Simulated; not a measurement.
**CHB (triplet): one geometry, many settings at distance B1–C2 = 2.171 Å**

Aim: run CHB (triplet) at one geometry under a spread of methods and options, and see what each costs and gives.

Computed with an electronic-structure code, Gaussian basis. Level: the settings change from run to run.

25 further runs of the same task are left out: 2 for a mislabelled method, 1 for a known fault of the program, 18 that didn't finish, 4 set aside as unsound or not needed.

## 1. The system

The geometry derives from a PBE0/def2-TZVP stationary point (not a proven minimum). One bond is set to the value named and the two fragments are kept rigid.

3 atoms, charge 0, spin multiplicity 3.

Atoms are counted from 1 here; the program's logs count them from 0.

Bond lengths: C2–H3 1.071 Å.

## 2. MRCISD+Q(relaxed)(4,4)/6-31G

in.yaml reads:

```yaml
crystal:
  periodic: [false, false, false]
  atoms:
    - {symbol: B, position_ang: [0.000000, 0.000000, 1.804267]}
    - {symbol: C, position_ang: [0.000000, 0.000000, -0.366733]}
    - {symbol: H, position_ang: [0.000000, 0.000000, -1.437535]}
basis:
  gaussian: {orbitals: 6-31G}
magnetization: {spin_polarized: false, initial_magnetization: 2}
correlation: {method: fic_mrcisd_q_relaxed, electrons: all, active_space: {window: {electrons: 4, orbitals: 4}}}
accuracy: high
```

Started as:

```bash
dft run in.yaml --threads 1 --pin off --events-out ev --progress --plain --max-ram 2393MiB
```

The log of the run (excerpt; [...] marks lines left out):

```text
Functional definition: HF
  name "HF"
  cite "Fock, Z. Phys. 61, 126 (1930) doi:10.1007/BF01340294"
  parent pbe
[...]
465 factors; integrals over basis functions are off by at most 3.2e-9 eV
[...]
mean field -1709.64729299 eV, -62.8283791769 hartree, gradient 2.3e-8 eV, S^2 2.000000; 9 other end points of the search recorded, 0 dependent functions left out
reference -1709.64729299 eV, -62.8283791769 hartree; 7, 5 occupied and 13, 15 virtual orbitals, 465 factors
state -1710.55553347 eV, -62.8617563988 hartree
contracted CI cycle   1: correlation 0.00000000 eV, 0.0000000000 hartree, residual 1.18e1 eV
contracted CI cycle   2: correlation -2.56495780 eV, -0.0942604604 hartree, residual 3.06e0 eV
contracted CI cycle   3: correlation -2.79480789 eV, -0.1027072957 hartree, residual 1.26e0 eV
contracted CI cycle   4: correlation -2.83709009 eV, -0.1042611378 hartree, residual 5.10e-1 eV
contracted CI cycle   5: correlation -2.84330898 eV, -0.1044896777 hartree, residual 2.24e-1 eV
contracted CI cycle   6: correlation -2.84465114 eV, -0.1045390011 hartree, residual 1.06e-1 eV
contracted CI cycle   7: correlation -2.84491618 eV, -0.1045487414 hartree, residual 4.58e-2 eV
contracted CI cycle   8: correlation -2.84496003 eV, -0.1045503528 hartree, residual 1.72e-2 eV
contracted CI cycle   9: correlation -2.84496628 eV, -0.1045505822 hartree, residual 6.26e-3 eV
[...]
contracted CI cycle   5: correlation -3.15224842 eV, -0.1158429928 hartree, residual 2.89e-1 eV
contracted CI cycle   6: correlation -3.15446343 eV, -0.1159243929 hartree, residual 1.06e-1 eV
contracted CI cycle   7: correlation -3.15477431 eV, -0.1159358174 hartree, residual 4.45e-2 eV
contracted CI cycle   8: correlation -3.15482551 eV, -0.1159376990 hartree, residual 1.90e-2 eV
contracted CI cycle   9: correlation -3.15483545 eV, -0.1159380642 hartree, residual 8.47e-3 eV
contracted CI cycle  10: correlation -3.15483725 eV, -0.1159381307 hartree, residual 3.60e-3 eV
contracted CI cycle  11: correlation -3.15483759 eV, -0.1159381429 hartree, residual 1.67e-3 eV
contracted CI cycle  12: correlation -3.15483767 eV, -0.1159381459 hartree, residual 8.85e-4 eV
contracted CI cycle  13: correlation -3.15483769 eV, -0.1159381468 hartree, residual 4.30e-4 eV
contracted CI cycle  14: correlation -3.15483770 eV, -0.1159381470 hartree, residual 2.20e-4 eV
contracted CI cycle  15: correlation -3.15483770 eV, -0.1159381470 hartree, residual 9.32e-5 eV
contracted CI cycle  16: correlation -3.15483770 eV, -0.1159381470 hartree, residual 4.06e-5 eV
contracted CI cycle  17: correlation -3.15483770 eV, -0.1159381470 hartree, residual 1.53e-5 eV
contracted CI cycle  18: correlation -3.15483770 eV, -0.1159381470 hartree, residual 7.13e-6 eV
contracted CI cycle  19: correlation -3.15483770 eV, -0.1159381470 hartree, residual 3.18e-6 eV
state -1710.16132915 eV, -62.8472696573 hartree; corrected -1713.67944835 eV, -62.9765581531 hartree
state -1710.55553347 eV, -62.8617563988 hartree; corrected -1713.70935770 eV, -62.9776573014 hartree
Total energy: -1713.70935770 eV, -62.9776573014 hartree
```

Run time: 1.3 s. Hardware: 1 thread of Arm Neoverse V2, shared host.

From the report: 10 determinants; active occupations 1.88, 1.00, 1.00, 0.12.

## 3. BCCD on ROHF/6-31G

Changes to in.yaml since step 2:

```diff
@@ -9,3 +9,2 @@
 magnetization: {spin_polarized: false, initial_magnetization: 2}
-correlation: {method: fic_mrcisd_q_relaxed, electrons: all, active_space: {window: {electrons: 4, orbitals: 4}}}
-accuracy: high
+correlation: {method: bccd, electrons: all, diis_vectors: 2}
```

Launched as before.

The log of the run (excerpt; [...] marks lines left out):

```text
Functional definition: HF
  name "HF"
  cite "Fock, Z. Phys. 61, 126 (1930) doi:10.1007/BF01340294"
  parent pbe
[...]
285 factors; integrals over basis functions are off by at most 2.8e-4 eV
[...]
mean field -1709.64728999 eV, -62.8283790665 hartree, gradient 2.5e-6 eV, S^2 2.000000; 10 other end points of the search recorded, 0 dependent functions left out
[...]
determinant -1709.64728999 eV, -62.8283790665 hartree, with singles and doubles -1713.50519550 eV, -62.9701544792 hartree
determinant -1707.61830379 eV, -62.7538151989 hartree, with singles and doubles -1710.64017331 eV, -62.8648668555 hartree
determinant -1706.23304868 eV, -62.7029080126 hartree, with singles and doubles -1710.21026091 eV, -62.8490678664 hartree
determinant -1705.79983214 eV, -62.6869875983 hartree, with singles and doubles -1711.36334312 eV, -62.8914428560 hartree
reference -1709.64728999 eV, -62.8283790665 hartree; 7, 5 occupied and 13, 15 virtual orbitals, 285 factors
second order -2.62274101 eV of doubles, -0.12078178 eV of singles
cycle   1  -3.84095606 eV  change    1.7e-2 eV  update   2.1e-2
[...]
cycle  14  -3.83803797 eV  change    9.7e-6 eV  update   1.1e-5
WARN: the results are in doubt because among natural orbitals full CI differs from the method by -0.126 eV
Total energy: -1713.48532796 eV, -62.9694243604 hartree
In doubt: among natural orbitals full CI differs from the method by -0.126 eV
```

Run time: 0.87 s. Hardware: 1 thread of Arm Neoverse V2, shared host.

From the report: correlation -3.8380 eV; largest double amplitude 0.10. Mind the lines of doubt at the end of the log.

## 4. CCSDT(Q)/6-31G

Changes to in.yaml since step 3:

```diff
@@ -9,2 +9,4 @@
 magnetization: {spin_polarized: false, initial_magnetization: 2}
-correlation: {method: bccd, electrons: all, diis_vectors: 2}
+hamiltonian: {xc: {name: r2SCAN}}
+correlation: {method: ccsdt_q, electrons: outside_noble_gas}
+scf: {lower_state_search: off}
```

Same command.

The log of the run (excerpt; [...] marks lines left out):

```text
Functional definition: r2SCAN
  name "r2SCAN"
  cite "Furness, Kaplan, Ning, Perdew & Sun, J. Phys. Chem. Lett. 11, 8208 (2020) doi:10.1021/acs.jpclett.0c02405"
  cite "Furness, Kaplan, Ning, Perdew & Sun, J. Phys. Chem. Lett. 11, 9248 (2020) doi:10.1021/acs.jpclett.0c03077"
  parent r2scan
[...]
444 factors; integrals over basis functions are off by at most 1.4e-7 eV
[...]
mean field -1718.93292044 eV, -63.1696196914 hartree, gradient 1.2e-7 eV, S^2 2.000000; 0 other end points of the search recorded, 0 dependent functions left out
2 core orbitals not correlated: weight in the atoms' cores, before any rotation towards them, 1.000 or more for the frozen orbitals, at most 0.000 for the correlated occupied ones
reference -1709.16207132 eV, -62.8105476095 hartree; 5, 3 occupied and 13, 15 virtual orbitals, 444 factors
second order -3.08698097 eV of doubles, -0.39826918 eV of singles
cycle   1  -3.64462382 eV  change   -1.7e-1 eV  update   1.4e-1
[...]
cycle  23  -4.42000890 eV  change   -3.5e-7 eV  update   1.9e-7
perturbative correction -0.02342020 eV, -0.0008606763 hartree
Total energy: -1713.60550042 eV, -62.9738406170 hartree
Checks for a lower state left out: stability, starts, cluster_reference, orbital_swaps, neighbouring_geometries, increment
```

Wall time 2.5 s (1 thread of Arm Neoverse V2, shared host).

From the report: correlation -4.4434 eV; T1 0.047; largest double amplitude 0.10. The orbitals are Kohn-Sham ones, so correlation energy and T1 don't compare with those on Hartree-Fock orbitals.

## 5. CCSD(T) on UHF/6-31G

in.yaml reads:

```yaml
crystal:
  periodic: [false, false, false]
  atoms:
    - {symbol: B, position_ang: [0.000000, 0.000000, 1.804267]}
    - {symbol: C, position_ang: [0.000000, 0.000000, -0.366733]}
    - {symbol: H, position_ang: [0.000000, 0.000000, -1.437535]}
basis:
  gaussian: {orbitals: 6-31G, fitting: {mean_field: def2-universal-jkfit}}
magnetization: {spin_polarized: true, initial_magnetization: 2}
correlation: {method: ccsd_t, electrons: valence}
scf: {lower_state_search: off}
output: {forces: true}
```

The command is unchanged.

The log of the run (excerpt; [...] marks lines left out):

```text
Functional definition: HF
  name "HF"
  cite "Fock, Z. Phys. 61, 126 (1930) doi:10.1007/BF01340294"
  parent pbe
[...]
168 factors; integrals over basis functions are off by at most 4.1e-2 eV
[...]
mean field -1710.09705423 eV, -62.8449075974 hartree, gradient 2.0e-6 eV, S^2 2.277649; 1 other end points of the search recorded, 0 dependent functions left out
2 core orbitals not correlated: weight in the atoms' cores, before any rotation towards them, 1.000 or more for the frozen orbitals, at most 0.000 for the correlated occupied ones
reference -1710.09705423 eV, -62.8449075974 hartree; 5, 3 occupied and 13, 15 virtual orbitals, 168 factors
second order -2.18598650 eV of doubles, -0.00000000 eV of singles
cycle   1  -2.72185317 eV  change   -5.4e-1 eV  update   9.3e-2
[...]
cycle  25  -3.37674392 eV  change    2.3e-8 eV  update   7.8e-8
perturbative correction -0.09589477 eV, -0.0035240679 hartree
[...]
WARN: the results are in doubt because the forces break the atoms' symmetry
Total energy: -1713.56969291 eV, -62.9725247153 hartree
Atom 0 at     0.000000     0.000000     1.804267 Å, force    -0.000079     0.000433    -3.427184 eV/Å
Atom 1 at     0.000000     0.000000    -0.366733 Å, force     0.000240    -0.001310     4.608913 eV/Å
Atom 2 at     0.000000     0.000000    -1.437535 Å, force    -0.000161     0.000877    -1.181729 eV/Å
Dipole moment:    -0.000157     0.000856     0.083989 e Å
In doubt: the forces break the atoms' symmetry
Checks for a lower state left out: starts, cluster_reference, orbital_swaps, neighbouring_geometries, increment
```

Run time: 0.39 s. Hardware: 1 thread of Arm Neoverse V2, shared host.

From the report: ⟨S²⟩ of the determinant 2.278 (pure triplet: 2.00); correlation -3.4726 eV; T1 0.068; largest double amplitude 0.10. Mind the lines of doubt at the end of the log.

## 6. MP2 on UHF/STO-3G

in.yaml reads:

```yaml
crystal:
  periodic: [false, false, false]
  atoms:
    - {symbol: B, position_ang: [0.000000, 0.000000, 1.804267]}
    - {symbol: C, position_ang: [0.000000, 0.000000, -0.366733]}
    - {symbol: H, position_ang: [0.000000, 0.000000, -1.437535]}
basis:
  gaussian: {orbitals: STO-3G}
magnetization: {spin_polarized: true, initial_magnetization: 2}
correlation: {method: mp2, electrons: valence}
accuracy: high
scf: {lower_state_search: light}
```

Same command.

The log of the run (excerpt; [...] marks lines left out):

```text
Functional definition: HF
  name "HF"
  cite "Fock, Z. Phys. 61, 126 (1930) doi:10.1007/BF01340294"
  parent pbe
[...]
167 factors; integrals over basis functions are off by at most 3.2e-8 eV
[...]
mean field -1687.08997025 eV, -61.9994128560 hartree, gradient 2.7e-8 eV, S^2 2.523063; 15 other end points of the search recorded, 0 dependent functions left out
2 core orbitals not correlated: weight in the atoms' cores, before any rotation towards them, 1.000 or more for the frozen orbitals, at most 0.000 for the correlated occupied ones
reference -1687.08997025 eV, -61.9994128560 hartree; 5, 3 occupied and 4, 6 virtual orbitals, 167 factors
second order -1.04564319 eV of doubles, -0.00000000 eV of singles
Total energy: -1688.13561344 eV, -62.0378395347 hartree
```

Run time: 0.15 s. Hardware: 1 thread of Arm Neoverse V2, shared host.

From the report: ⟨S²⟩ of the determinant 2.523 (pure triplet: 2.00). The determinant is far from a pure spin state, so its energy mixes those of several spin states (harmless only where they are near-degenerate, as at dissociation).

## 7. MP2 on ROHF/def2-mTZVP

in.yaml reads:

```yaml
crystal:
  periodic: [false, false, false]
  atoms:
    - {symbol: B, position_ang: [0.000000, 0.000000, 1.804267]}
    - {symbol: C, position_ang: [0.000000, 0.000000, -0.366733]}
    - {symbol: H, position_ang: [0.000000, 0.000000, -1.437535]}
basis:
  gaussian: {orbitals: def2-mTZVP}
magnetization: {spin_polarized: false, initial_magnetization: 2}
correlation: {method: mp2, electrons: all}
```

The command is unchanged.

The log of the run (excerpt; [...] marks lines left out):

```text
Functional definition: HF
  name "HF"
  cite "Fock, Z. Phys. 61, 126 (1930) doi:10.1007/BF01340294"
  parent pbe
[...]
383 factors; integrals over basis functions are off by at most 1.3e-3 eV
[...]
mean field -1710.39662276 eV, -62.8559165380 hartree, gradient 6.8e-6 eV, S^2 2.000000; 9 other end points of the search recorded, 0 dependent functions left out
[...]
reference -1710.39662276 eV, -62.8559165380 hartree; 7, 5 occupied and 34, 36 virtual orbitals, 383 factors
second order -4.80311375 eV of doubles, -0.13888781 eV of singles
Total energy: -1715.33862433 eV, -63.0375317457 hartree
```

Wall time 0.6 s (1 thread of Arm Neoverse V2, shared host).

## 8. CASSCF(2,3)/6-31G

Changes to in.yaml since step 7:

```diff
@@ -7,4 +7,4 @@
 basis:
-  gaussian: {orbitals: def2-mTZVP}
+  gaussian: {orbitals: 6-31G, fitting: {mean_field: def2-universal-jkfit}}
 magnetization: {spin_polarized: false, initial_magnetization: 2}
-correlation: {method: mp2, electrons: all}
+correlation: {active_space: {window: {electrons: 2, orbitals: 3}}}
```

Launched as before.

The log of the run:

```text
Functional definition: HF
  name "HF"
  cite "Fock, Z. Phys. 61, 126 (1930) doi:10.1007/BF01340294"
  parent pbe
  exchange = exact_x
  correlation = 0
168 factors; integrals over basis functions are off by at most 4.1e-2 eV
mean field evaluation 1: about -1708.6031 eV, gradient 1.3e1 eV
mean field evaluation 2: about -1708.5745 eV, gradient 1.1e1 eV
mean field evaluation 4: about -1709.6007 eV, gradient 2.1e0 eV
mean field evaluation 8: about -1709.6469 eV, gradient 2.3e-6 eV
mean field evaluation 16: about -1704.9473 eV, gradient 2.2e1 eV
mean field evaluation 32: about -1707.7296 eV, gradient 8.8e-1 eV
mean field evaluation 64: about -1705.7994 eV, gradient 7.1e-3 eV
mean field -1709.64685567 eV, -62.8283631054 hartree, gradient 2.3e-6 eV, S^2 2.000000; 9 other end points of the search recorded, 0 dependent functions left out
reference -1709.64685567 eV, -62.8283631054 hartree; 7, 5 occupied and 13, 15 virtual orbitals, 168 factors
state -1709.64685567 eV, -62.8283631054 hartree
Total energy: -1709.64685567 eV, -62.8283631054 hartree
```

Run time: 0.24 s. Hardware: 1 thread of Arm Neoverse V2, shared host.

From the report: 9 determinants; active occupations 1.00, 1.00, 0.00. With so small a space the active step adds no correlation: the energy is the mean field's.

## 9. CISD/6-31G

in.yaml reads:

```yaml
crystal:
  periodic: [false, false, false]
  atoms:
    - {symbol: B, position_ang: [0.000000, 0.000000, 1.804267]}
    - {symbol: C, position_ang: [0.000000, 0.000000, -0.366733]}
    - {symbol: H, position_ang: [0.000000, 0.000000, -1.437535]}
basis:
  gaussian: {orbitals: 6-31G}
magnetization: {spin_polarized: false, initial_magnetization: 2}
correlation: {active_space: {ras: {orbitals: [5, 2, 13], electrons: 12, max_holes: 2, max_particles: 2}, fixed_orbitals: true}}
accuracy: high
scf: {lower_state_search: light}
```

Launched as before.

The log of the run:

```text
Functional definition: HF
  name "HF"
  cite "Fock, Z. Phys. 61, 126 (1930) doi:10.1007/BF01340294"
  parent pbe
  exchange = exact_x
  correlation = 0
465 factors; integrals over basis functions are off by at most 3.2e-9 eV
mean field evaluation 1: about -1708.6041 eV, gradient 1.3e1 eV
mean field evaluation 2: about -1708.6044 eV, gradient 1.3e1 eV
mean field evaluation 4: about -1709.4570 eV, gradient 4.8e0 eV
mean field evaluation 8: about -1709.6470 eV, gradient 1.8e-1 eV
mean field evaluation 16: about -1705.0241 eV, gradient 9.0e0 eV
mean field evaluation 32: about -1707.6183 eV, gradient 7.9e-9 eV
mean field evaluation 64: about -1709.2268 eV, gradient 5.6e0 eV
mean field evaluation 96: about -1709.6473 eV, gradient 2.3e-8 eV
mean field -1709.64729299 eV, -62.8283791769 hartree, gradient 2.3e-8 eV, S^2 2.000000; 9 other end points of the search recorded, 0 dependent functions left out
reference -1709.64729299 eV, -62.8283791769 hartree; 7, 5 occupied and 13, 15 virtual orbitals, 465 factors
state -1713.24718397 eV, -62.9606727303 hartree
Total energy: -1713.24718397 eV, -62.9606727303 hartree
```

It took 1.1 s on 1 thread of Arm Neoverse V2, shared host.

From the report: 10,302 determinants.

## 10. BCCD on ROHF/STO-3G

in.yaml reads:

```yaml
crystal:
  periodic: [false, false, false]
  atoms:
    - {symbol: B, position_ang: [0.000000, 0.000000, 1.804267]}
    - {symbol: C, position_ang: [0.000000, 0.000000, -0.366733]}
    - {symbol: H, position_ang: [0.000000, 0.000000, -1.437535]}
basis:
  gaussian: {orbitals: STO-3G}
magnetization: {spin_polarized: false, initial_magnetization: 2}
hamiltonian: {pseudopotentials: {relativity: scalar}}
correlation: {method: bccd, electrons: outside_noble_gas}
```

Launched as before.

The log of the run (excerpt; [...] marks lines left out):

```text
Functional definition: HF
  name "HF"
  cite "Fock, Z. Phys. 61, 126 (1930) doi:10.1007/BF01340294"
  parent pbe
[...]
138 factors; integrals over basis functions are off by at most 1.0e-4 eV
[...]
mean field -1686.55904511 eV, -61.9799017169 hartree, gradient 1.7e-6 eV, S^2 2.000000; 5 other end points of the search recorded, 0 dependent functions left out
[...]
determinant -1686.55904511 eV, -61.9799017169 hartree, with singles and doubles -1689.92817014 eV, -62.1037147781 hartree
determinant -1684.94009667 eV, -61.9204064594 hartree, with singles and doubles -1687.10673719 eV, -62.0000290298 hartree
unrestricted determinant -1687.53058430 eV, -62.0156051236 hartree, S^2 2.5205
2 core orbitals not correlated: weight in the atoms' cores, before any rotation towards them, 1.000 or more for the frozen orbitals, at most 0.000 for the correlated occupied ones
reference -1686.55904511 eV, -61.9799017169 hartree; 5, 3 occupied and 4, 6 virtual orbitals, 138 factors
second order -1.71145396 eV of doubles, -0.21026957 eV of singles
cycle   1  -3.37073097 eV  change   -1.6e-3 eV  update   2.7e-2
[...]
cycle  14  -3.36759191 eV  change    8.2e-6 eV  update   3.0e-6
WARN: the results are in doubt because among natural orbitals full CI differs from the method by -0.169 eV
Total energy: -1689.92663702 eV, -62.1036584370 hartree
Relativity: scalar
In doubt: among natural orbitals full CI differs from the method by -0.169 eV
```

Run time: 0.49 s. Hardware: 1 thread of Arm Neoverse V2, shared host.

From the report: correlation -3.3676 eV; largest double amplitude 0.14. Mind the lines of doubt at the end of the log.

## 11. All runs side by side

Where basis and cores are those of an earlier FCI/6-31G run (-1713.6315 eV), and the state is the same kind, the miss against it is given. † marks a result that the program doubts.

```
                                 level         correlated  functions  energy (eV)  from FCI (meV)    time
          MRCISD+Q(relaxed)(4,4)/6-31G                all         20   -1713.7094                   1.3 s
                  BCCD on ROHF/6-31G †                all         20   -1713.4853                  0.87 s
   CCSDT(Q)/6-31G (on r2SCAN orbitals)  outside noble gas         20   -1713.6055            26.0   2.5 s
                CCSD(T) on UHF/6-31G †            valence         20   -1713.5697            61.8  0.39 s
                     MP2 on UHF/STO-3G            valence         11   -1688.1356                  0.15 s
                MP2 on ROHF/def2-mTZVP                all         41   -1715.3386                   0.6 s
                     CASSCF(2,3)/6-31G                            20   -1709.6469          3984.7  0.24 s
                            CISD/6-31G                all         20   -1713.2472                   1.1 s
BCCD on ROHF/STO-3G (relativity set) †  outside noble gas         11   -1689.9266                  0.49 s
```

## 12. Summary of results

| quantity | value |
| --- | --- |
| runs | 9 |
| quickest | MP2 on UHF/STO-3G, 0.15 s |
| slowest | CCSDT(Q)/6-31G (on r2SCAN orbitals), 2.5 s |

What this shows: Total energies in different bases, with other cores or another treatment of relativity can't be set against each other. CCSDT(Q)/6-31G (on r2SCAN orbitals) took 16 times as long as MP2 on UHF/STO-3G; the jobs differ in more than the method. Among the correlated runs with a miss given, it spans +26 to +62 meV. Hartree-Fock, CASSCF and CASCI lack dynamic correlation by design. Cores frozen from Kohn-Sham orbitals shift the total energy.
